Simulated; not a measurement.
# CH₅Al+ (doublet): correlated methods under varied settings

What do other methods and options give for CH₅Al+ (doublet) at this geometry, and how long do they take?

Program: an electronic-structure code, Gaussian basis. Level of theory: the settings change from run to run. These are calculated values, not measurements.

23 further runs of the same task are left out: 10 that didn't finish, 13 set aside as unsound or not needed. Runs told in other sessions of the task aren't counted.

## Step 1: The geometry

The geometry is a PBE0/def2-TZVP stationary point (not a proven minimum) of the parent state, kept for this charge and spin.

7 atoms, charge 1, spin multiplicity 2.

Atoms are counted from 1 here; the program's logs count them from 0.

Bond lengths: Al1–C2 2.244 Å, Al1–H3 1.654 Å, Al1–H4 1.602 Å, C2–H5 1.093 Å, C2–H6 1.083 Å, C2–H7 1.083 Å. Angles: C2–Al1–H3 69.3°, C2–Al1–H4 106.1°, H3–Al1–H4 115.8°, Al1–C2–H5 87.2°, Al1–C2–H6 108.7°, Al1–C2–H7 110.0°, H5–C2–H6 115.7°, H5–C2–H7 115.2°, H6–C2–H7 116.0°.

## Step 2: MRCISD+Q(relaxed)(3,3)/STO-3G

in.yaml reads:

```yaml
crystal:
  periodic: [false, false, false]
  atoms:
    - {symbol: Al, position_ang: [-0.075561, 0.043982, 0.780641]}
    - {symbol: C, position_ang: [0.033843, -0.074052, -1.457524]}
    - {symbol: H, position_ang: [0.785360, 1.318208, 0.170521]}
    - {symbol: H, position_ang: [0.792780, -1.184102, 1.332093]}
    - {symbol: H, position_ang: [-0.461553, -1.044708, -1.377941]}
    - {symbol: H, position_ang: [-0.564953, 0.725006, -1.876418]}
    - {symbol: H, position_ang: [1.067775, -0.109341, -1.777245]}
basis:
  gaussian: {orbitals: STO-3G}
total_charge: 1
magnetization: {spin_polarized: false, initial_magnetization: 1}
correlation: {method: fic_mrcisd_q_relaxed, electrons: outside_noble_gas, active_space: {window: {electrons: 3, orbitals: 3}}}
```

On the command line:

```sh
$ dft run in.yaml --threads 1 --pin off --events-out ev --progress --plain --max-ram 2393MiB
```

What it wrote, shortened:

```text
Functional definition: HF
  name "HF"
  cite "Fock, Z. Phys. 61, 126 (1930) doi:10.1007/BF01340294"
  parent pbe
[...]
227 factors; integrals over basis functions are off by at most 4.9e-5 eV
[...]
mean field -7591.95761767 eV, -278.9992964358 hartree, gradient 1.5e-6 eV, S^2 0.750000; 0 other end points of the search recorded, 0 dependent functions left out
reference -7591.95761767 eV, -278.9992964358 hartree; 12, 11 occupied and 7, 8 virtual orbitals, 227 factors
state -7592.68507958 eV, -279.0260301678 hartree
contracted CI cycle   1: correlation -0.00000000 eV, -0.0000000000 hartree, residual 1.06e1 eV
contracted CI cycle   2: correlation -2.39946604 eV, -0.0881787507 hartree, residual 2.22e0 eV
contracted CI cycle   3: correlation -2.52602525 eV, -0.0928297157 hartree, residual 7.68e-1 eV
contracted CI cycle   4: correlation -2.54557268 eV, -0.0935480706 hartree, residual 3.42e-1 eV
contracted CI cycle   5: correlation -2.55060322 eV, -0.0937329394 hartree, residual 1.78e-1 eV
contracted CI cycle   6: correlation -2.55166438 eV, -0.0937719363 hartree, residual 7.30e-2 eV
contracted CI cycle   7: correlation -2.55183700 eV, -0.0937782800 hartree, residual 2.79e-2 eV
contracted CI cycle   8: correlation -2.55186061 eV, -0.0937791476 hartree, residual 1.06e-2 eV
contracted CI cycle   9: correlation -2.55186458 eV, -0.0937792936 hartree, residual 4.37e-3 eV
contracted CI cycle  10: correlation -2.55186529 eV, -0.0937793196 hartree, residual 1.72e-3 eV
contracted CI cycle  11: correlation -2.55186539 eV, -0.0937793234 hartree, residual 7.24e-4 eV
state -7592.68507958 eV, -279.0260301678 hartree; corrected -7595.41795919 eV, -279.1264616411 hartree
Total energy: -7595.41795919 eV, -279.1264616411 hartree
```

Wall time 0.36 s (1 thread of AMD EPYC 7B13, shared host).

From the report: 9 determinants; active occupations 1.94, 1.00, 0.06.

## Step 3: CISD/STO-3G

in.yaml: that of step 2 with these lines changed.

```diff
@@ -14,2 +14,4 @@
 magnetization: {spin_polarized: false, initial_magnetization: 1}
-correlation: {method: fic_mrcisd_q_relaxed, electrons: outside_noble_gas, active_space: {window: {electrons: 3, orbitals: 3}}}
+hamiltonian: {pseudopotentials: {relativity: scalar}}
+correlation: {active_space: {ras: {orbitals: [5, 1, 7], electrons: 11, max_holes: 2, max_particles: 2}, fixed_orbitals: true}}
+accuracy: high
```

The command is unchanged.

What it wrote:

```text
Functional definition: HF
  name "HF"
  cite "Fock, Z. Phys. 61, 126 (1930) doi:10.1007/BF01340294"
  parent pbe
  exchange = exact_x
  correlation = 0
334 factors; integrals over basis functions are off by at most 2.0e-8 eV
mean field evaluation 1: about -7599.3606 eV, gradient 1.8e1 eV
mean field evaluation 2: about -7599.3958 eV, gradient 1.8e1 eV
mean field evaluation 4: about -7601.2086 eV, gradient 2.0e0 eV
mean field evaluation 8: about -7601.3486 eV, gradient 1.3e-4 eV
mean field -7601.34672610 eV, -279.3443398064 hartree, gradient 9.5e-8 eV, S^2 0.750000; 0 other end points of the search recorded, 0 dependent functions left out
reference -7601.34672610 eV, -279.3443398064 hartree; 12, 11 occupied and 7, 8 virtual orbitals, 334 factors
state -7604.52042703 eV, -279.4609711643 hartree
Total energy: -7604.52042703 eV, -279.4609711643 hartree
Relativity: scalar
```

Wall time 0.27 s (1 thread of AMD EPYC 7B13, shared host).

From the report: 3,373 determinants.

## Step 4: BCCD(T) on UHF/cc-pVDZ

in.yaml: that of step 3 with these lines changed.

```diff
@@ -11,7 +11,6 @@
 basis:
-  gaussian: {orbitals: STO-3G}
+  gaussian: {orbitals: cc-pVDZ}
 total_charge: 1
-magnetization: {spin_polarized: false, initial_magnetization: 1}
-hamiltonian: {pseudopotentials: {relativity: scalar}}
-correlation: {active_space: {ras: {orbitals: [5, 1, 7], electrons: 11, max_holes: 2, max_particles: 2}, fixed_orbitals: true}}
-accuracy: high
+magnetization: {spin_polarized: true, initial_magnetization: 1}
+correlation: {method: bccd_t, electrons: outside_noble_gas}
+scf: {omitted_lower_state_checks: [cluster_reference]}
```

Launched as before.

What it wrote, shortened:

```text
Functional definition: HF
  name "HF"
  cite "Fock, Z. Phys. 61, 126 (1930) doi:10.1007/BF01340294"
  parent pbe
[...]
525 factors; integrals over basis functions are off by at most 1.2e-3 eV
[...]
mean field -7682.25119874 eV, -282.3175243369 hartree, gradient 2.6e-6 eV, S^2 0.798125; 4 other end points of the search recorded, 0 dependent functions left out
6 core orbitals not correlated: weight in the atoms' cores, before any rotation towards them, 1.000 or more for the frozen orbitals, at most 0.000 for the correlated occupied ones
reference -7682.25119874 eV, -282.3175243369 hartree; 6, 5 occupied and 45, 46 virtual orbitals, 525 factors
second order -5.19818714 eV of doubles, -0.00000000 eV of singles
cycle   1  -5.98381516 eV  change   -7.9e-1 eV  update   7.1e-2
[...]
cycle  15  -6.31429687 eV  change    6.4e-6 eV  update   6.3e-6
perturbative correction -0.15668406 eV, -0.0057580329 hartree
Total energy: -7688.72217967 eV, -282.5553284999 hartree
Checks for a lower state left out: cluster_reference
```

It took 2.8 s on 1 thread of AMD EPYC 7B13, shared host.

From the report: ⟨S²⟩ of the determinant 0.798 (pure doublet: 0.75); correlation -6.4710 eV; largest double amplitude 0.04.

## Step 5: MP2 on ROHF/cc-pVDZ

in.yaml: that of step 4 with these lines changed.

```diff
@@ -13,4 +13,3 @@
 total_charge: 1
-magnetization: {spin_polarized: true, initial_magnetization: 1}
-correlation: {method: bccd_t, electrons: outside_noble_gas}
-scf: {omitted_lower_state_checks: [cluster_reference]}
+magnetization: {spin_polarized: false, initial_magnetization: 1}
+correlation: {method: mp2, electrons: outside_noble_gas}
```

Same command.

What it wrote:

```text
Functional definition: HF
  name "HF"
  cite "Fock, Z. Phys. 61, 126 (1930) doi:10.1007/BF01340294"
  parent pbe
  exchange = exact_x
  correlation = 0
525 factors; integrals over basis functions are off by at most 1.2e-3 eV
mean field evaluation 1: about -7676.1964 eV, gradient 3.8e1 eV
mean field evaluation 2: about -7676.2479 eV, gradient 3.7e1 eV
mean field evaluation 4: about -7681.8471 eV, gradient 3.2e0 eV
mean field evaluation 8: about -7682.1033 eV, gradient 2.6e-1 eV
mean field evaluation 16: about -7676.6893 eV, gradient 9.9e0 eV
mean field -7682.10415061 eV, -282.3121204178 hartree, gradient 7.7e-6 eV, S^2 0.750000; 2 other end points of the search recorded, 0 dependent functions left out
mean field evaluation 32: about -7682.2476 eV, gradient 2.7e-1 eV
6 core orbitals not correlated: weight in the atoms' cores, before any rotation towards them, 1.000 or more for the frozen orbitals, at most 0.000 for the correlated occupied ones
reference -7682.10415061 eV, -282.3121204178 hartree; 6, 5 occupied and 45, 46 virtual orbitals, 525 factors
second order -5.27430967 eV of doubles, -0.07081457 eV of singles
Total energy: -7687.44927485 eV, -282.5085501103 hartree
```

Run time: 0.94 s. Hardware: 1 thread of AMD EPYC 7B13, shared host.

## Step 6: BCCD(T)/def2-SVP

in.yaml: that of step 5 with these lines changed.

```diff
@@ -11,5 +11,6 @@
 basis:
-  gaussian: {orbitals: cc-pVDZ}
+  gaussian: {orbitals: def2-SVP}
 total_charge: 1
 magnetization: {spin_polarized: false, initial_magnetization: 1}
-correlation: {method: mp2, electrons: outside_noble_gas}
+hamiltonian: {xc: {name: PBE0}}
+correlation: {method: bccd_t, electrons: outside_noble_gas, diis_vectors: 12}
```

The command is unchanged.

What it wrote, shortened:

```text
Functional definition: PBE0
  name "PBE0"
  cite "Adamo & Barone, J. Chem. Phys. 110, 6158 (1999) doi:10.1063/1.478522"
  cite "Perdew, Burke & Ernzerhof, Phys. Rev. Lett. 77, 3865 (1996) doi:10.1103/PhysRevLett.77.3865"
  parent pbe
[...]
565 factors; integrals over basis functions are off by at most 1.4e-3 eV
[...]
mean field -7696.75181225 eV, -282.8504120544 hartree, gradient 7.1e-6 eV, S^2 0.750000; 2 other end points of the search recorded, 0 dependent functions left out
[...]
6 core orbitals not correlated: weight in the atoms' cores, before any rotation towards them, 1.000 or more for the frozen orbitals, at most 0.000 for the correlated occupied ones
reference -7678.78740446 eV, -282.1902322450 hartree; 6, 5 occupied and 45, 46 virtual orbitals, 565 factors
second order -5.55348756 eV of doubles, -0.27206586 eV of singles
cycle   1  -6.41887279 eV  change   -6.0e-1 eV  update   6.7e-2
[...]
cycle  13  -6.70456396 eV  change   -1.3e-6 eV  update   9.1e-6
perturbative correction -0.15591631 eV, -0.0057298189 hartree
Total energy: -7685.64788474 eV, -282.4423502448 hartree
```

Wall time 6 s (1 thread of AMD EPYC 7B13, shared host).

From the report: correlation -6.8605 eV; largest double amplitude 0.04.

## Step 7: BCCD on ROHF/cc-pVDZ

in.yaml: that of step 6 with these lines changed.

```diff
@@ -11,6 +11,6 @@
 basis:
-  gaussian: {orbitals: def2-SVP}
+  gaussian: {orbitals: cc-pVDZ, point_charges: [{charge: 0.50, position_ang: [4.375, -0.986, -0.846]}]}
 total_charge: 1
 magnetization: {spin_polarized: false, initial_magnetization: 1}
-hamiltonian: {xc: {name: PBE0}}
-correlation: {method: bccd_t, electrons: outside_noble_gas, diis_vectors: 12}
+correlation: {method: bccd, electrons: outside_noble_gas, diis_vectors: 4}
+output: {forces: true}
```

The command is unchanged.

What it wrote, shortened:

```text
Functional definition: HF
  name "HF"
  cite "Fock, Z. Phys. 61, 126 (1930) doi:10.1007/BF01340294"
  parent pbe
[...]
525 factors; integrals over basis functions are off by at most 1.2e-3 eV
[...]
mean field -7680.70779675 eV, -282.2608053599 hartree, gradient 6.8e-6 eV, S^2 0.750000; 3 other end points of the search recorded, 0 dependent functions left out
[...]
determinant -7680.70779675 eV, -282.2608053599 hartree, with singles and doubles -7687.15698648 eV, -282.4978087108 hartree
determinant -7678.07603445 eV, -282.1640898790 hartree, with singles and doubles -7684.71635907 eV, -282.4081173080 hartree
6 core orbitals not correlated: weight in the atoms' cores, before any rotation towards them, 1.000 or more for the frozen orbitals, at most 0.000 for the correlated occupied ones
reference -7680.70779675 eV, -282.2608053599 hartree; 6, 5 occupied and 45, 46 virtual orbitals, 525 factors
second order -5.26402122 eV of doubles, -0.07121693 eV of singles
cycle   1  -6.44832304 eV  change    8.7e-4 eV  update   9.1e-3
[...]
cycle  16  -6.44356812 eV  change    6.5e-7 eV  update   1.8e-6
[...]
Total energy: -7687.15136487 eV, -282.4976021206 hartree
Atom 0 at    -0.075561     0.043982     0.780641 Å, force     2.293096     0.121948    -0.773874 eV/Å
Atom 1 at     0.033843    -0.074052    -1.457524 Å, force    -0.781692    -0.237924    -0.102340 eV/Å
Atom 2 at     0.785360     1.318208     0.170521 Å, force    -0.861755     0.207491     0.718895 eV/Å
Atom 3 at     0.792780    -1.184102     1.332093 Å, force    -0.995645     0.000807     0.398025 eV/Å
Atom 4 at    -0.461553    -1.044708    -1.377941 Å, force    -0.251425    -0.572895    -0.017230 eV/Å
Atom 5 at    -0.564953     0.725006    -1.876418 Å, force    -0.272099     0.480342    -0.249760 eV/Å
Atom 6 at     1.067775    -0.109341    -1.777245 Å, force     0.610028     0.059220     0.057358 eV/Å
Dipole moment:    -0.573564     0.068456     0.339283 e Å
```

It took 8.5 s on 1 thread of AMD EPYC 7B13, shared host; peak memory 0.29 GiB.

From the report: correlation -6.4436 eV; largest double amplitude 0.04.

## Step 8: HF (ROHF)/6-31G

in.yaml: that of step 7 with these lines changed.

```diff
@@ -11,6 +11,6 @@
 basis:
-  gaussian: {orbitals: cc-pVDZ, point_charges: [{charge: 0.50, position_ang: [4.375, -0.986, -0.846]}]}
+  gaussian: {orbitals: 6-31G}
 total_charge: 1
 magnetization: {spin_polarized: false, initial_magnetization: 1}
-correlation: {method: bccd, electrons: outside_noble_gas, diis_vectors: 4}
-output: {forces: true}
+hamiltonian: {xc: hf}
+output: {orbitals: {seedname: orbitals}}
```

The command is unchanged.

What it wrote:

```text
Functional definition: HF
  name "HF"
  cite "Fock, Z. Phys. 61, 126 (1930) doi:10.1007/BF01340294"
  parent pbe
  exchange = exact_x
  correlation = 0
425 factors; integrals over basis functions are off by at most 2.2e-4 eV
mean field evaluation 1: about -7675.7514 eV, gradient 3.4e1 eV
mean field evaluation 2: about -7675.7500 eV, gradient 3.4e1 eV
mean field evaluation 4: about -7680.3927 eV, gradient 2.8e0 eV
mean field evaluation 8: about -7680.6120 eV, gradient 2.0e-1 eV
mean field evaluation 16: about -7676.1694 eV, gradient 5.1e0 eV
mean field -7680.61231575 eV, -282.2572964977 hartree, gradient 1.3e-5 eV, S^2 0.750000; 0 other end points of the search recorded, 0 dependent functions left out
reference -7680.61231575 eV, -282.2572964977 hartree; 12, 11 occupied and 20, 21 virtual orbitals, 425 factors
Total energy: -7680.61231575 eV, -282.2572964977 hartree
```

Wall time 0.21 s (1 thread of AMD EPYC 7B13, shared host).

## Step 9: BCCD(T) on UHF/6-31G*

in.yaml: that of step 8 with these lines changed.

```diff
@@ -11,6 +11,6 @@
 basis:
-  gaussian: {orbitals: 6-31G}
+  gaussian: {orbitals: "6-31G*"}
 total_charge: 1
-magnetization: {spin_polarized: false, initial_magnetization: 1}
-hamiltonian: {xc: hf}
-output: {orbitals: {seedname: orbitals}}
+magnetization: {spin_polarized: true, initial_magnetization: 1}
+correlation: {method: bccd_t, electrons: outside_noble_gas}
+accuracy: high
```

Same command.

What it wrote, shortened:

```text
Functional definition: HF
  name "HF"
  cite "Fock, Z. Phys. 61, 126 (1930) doi:10.1007/BF01340294"
  parent pbe
[...]
1000 factors; integrals over basis functions are off by at most 3.5e-9 eV
[...]
mean field -7681.74451285 eV, -282.2989039738 hartree, gradient 2.5e-8 eV, S^2 0.795326; 5 other end points of the search recorded, 0 dependent functions left out
determinant -7681.74451285 eV, -282.2989039738 hartree, with singles and doubles -7687.17139318 eV, -282.4983381476 hartree
determinant -7679.30429164 eV, -282.2092274982 hartree, with singles and doubles -7684.68455173 eV, -282.4069484098 hartree
determinant -7678.69787631 eV, -282.1869421459 hartree, with singles and doubles -7683.80768692 eV, -282.3747242223 hartree
6 core orbitals not correlated: weight in the atoms' cores, before any rotation towards them, 1.000 or more for the frozen orbitals, at most 0.000 for the correlated occupied ones
reference -7681.74451285 eV, -282.2989039738 hartree; 6, 5 occupied and 32, 33 virtual orbitals, 1000 factors
second order -4.41609230 eV of doubles, -0.00000000 eV of singles
cycle   1  -5.42080860 eV  change    6.1e-3 eV  update   9.2e-3
[...]
cycle  28  -5.41517884 eV  change  -9.5e-11 eV  update  8.7e-10
perturbative correction -0.13778911 eV, -0.0050636563 hartree
Total energy: -7687.29748080 eV, -282.5029717820 hartree
```

It took 4.6 s on 1 thread of AMD EPYC 7B13, shared host.

From the report: ⟨S²⟩ of the determinant 0.795 (pure doublet: 0.75); correlation -5.5530 eV; largest double amplitude 0.04.

## Step 10: CCSDT(Q)/B on ROHF/6-31G

in.yaml: that of step 9 with these lines changed.

```diff
@@ -11,6 +11,7 @@
 basis:
-  gaussian: {orbitals: "6-31G*"}
+  gaussian: {orbitals: 6-31G}
 total_charge: 1
-magnetization: {spin_polarized: true, initial_magnetization: 1}
-correlation: {method: bccd_t, electrons: outside_noble_gas}
-accuracy: high
+magnetization: {spin_polarized: false, initial_magnetization: 1}
+correlation: {method: ccsdt_q_b, electrons: outside_noble_gas}
+scf: {omitted_lower_state_checks: [cluster_reference]}
+output: {forces: true}
```

Launched as before.

What it wrote, shortened:

```text
Functional definition: HF
  name "HF"
  cite "Fock, Z. Phys. 61, 126 (1930) doi:10.1007/BF01340294"
  parent pbe
[...]
742 factors; integrals over basis functions are off by at most 1.4e-7 eV
[...]
mean field -7680.61238742 eV, -282.2572991316 hartree, gradient 2.2e-6 eV, S^2 0.750000; 1 other end points of the search recorded, 0 dependent functions left out
6 core orbitals not correlated: weight in the atoms' cores, before any rotation towards them, 1.000 or more for the frozen orbitals, at most 0.000 for the correlated occupied ones
reference -7680.61238742 eV, -282.2572991316 hartree; 6, 5 occupied and 20, 21 virtual orbitals, 742 factors
second order -3.24112723 eV of doubles, -0.04669656 eV of singles
cycle   1  -3.88158172 eV  change   -5.9e-1 eV  update   7.8e-2
[...]
cycle  20  -4.35728883 eV  change   -2.8e-7 eV  update   1.1e-6
perturbative correction -0.00336316 eV, -0.0001235939 hartree
[...]
Total energy: -7684.97303941 eV, -282.4175501365 hartree
Atom 0 at    -0.075561     0.043982     0.780641 Å, force     1.885750     0.179658    -0.429157 eV/Å
Atom 1 at     0.033843    -0.074052    -1.457524 Å, force    -0.825473    -0.345793    -0.365228 eV/Å
Atom 2 at     0.785360     1.318208     0.170521 Å, force    -0.551314     0.688763     0.552298 eV/Å
Atom 3 at     0.792780    -1.184102     1.332093 Å, force    -0.702638    -0.449061     0.607704 eV/Å
Atom 4 at    -0.461553    -1.044708    -1.377941 Å, force    -0.175500    -0.480903    -0.215677 eV/Å
Atom 5 at    -0.564953     0.725006    -1.876418 Å, force    -0.154963     0.339030    -0.227408 eV/Å
Atom 6 at     1.067775    -0.109341    -1.777245 Å, force     0.524139     0.068305     0.077467 eV/Å
Dipole moment:    -0.422060     0.044633     0.349000 e Å
Checks for a lower state left out: cluster_reference
```

Wall time 61 s (1 thread of AMD EPYC 7B13, shared host); peak memory 0.73 GiB.

From the report: correlation -4.3607 eV; T1 0.029; largest double amplitude 0.05.

## Step 11: The runs in one table

Where basis and cores are those of an earlier UCCSDT(Q)/cc-pVDZ run (-7688.7590 eV), and the records show the same count of frozen orbitals and kind of state, the miss against it is given; a blank cell means that this couldn't be shown.

```tsv
level	correlated	functions	energy (eV)	from UCCSDT(Q) (meV)	time
MRCISD+Q(relaxed)(3,3)/STO-3G	outside noble gas	19	-7595.4180		0.36 s
CISD/STO-3G (relativity set)	outside noble gas	19	-7604.5204		0.27 s
BCCD(T) on UHF/cc-pVDZ	outside noble gas	57	-7688.7222	36.8	2.8 s
MP2 on ROHF/cc-pVDZ	outside noble gas	57	-7687.4493	1309.7	0.94 s
BCCD(T)/def2-SVP (on PBE0 orbitals)	outside noble gas	57	-7685.6479		6 s
BCCD on ROHF/cc-pVDZ (beside a point charge)	outside noble gas	57	-7687.1514		8.5 s
HF (ROHF)/6-31G		32	-7680.6123		0.21 s
BCCD(T) on UHF/6-31G*	outside noble gas	44	-7687.2975		4.6 s
CCSDT(Q)/B on ROHF/6-31G	outside noble gas	32	-7684.9730		61 s
```

## Step 12: Outcome

| quantity | value |
| --- | --- |
| runs | 9 |
| quickest | HF (ROHF)/6-31G, 0.21 s |
| slowest | CCSDT(Q)/B on ROHF/6-31G, 61 s |

Total energies in different bases, with other cores or another treatment of relativity can't be set against each other. CCSDT(Q)/B on ROHF/6-31G took 291 times as long as HF (ROHF)/6-31G; the jobs differ in more than the method. Among the correlated runs with a miss given, it spans +37 to +1310 meV.
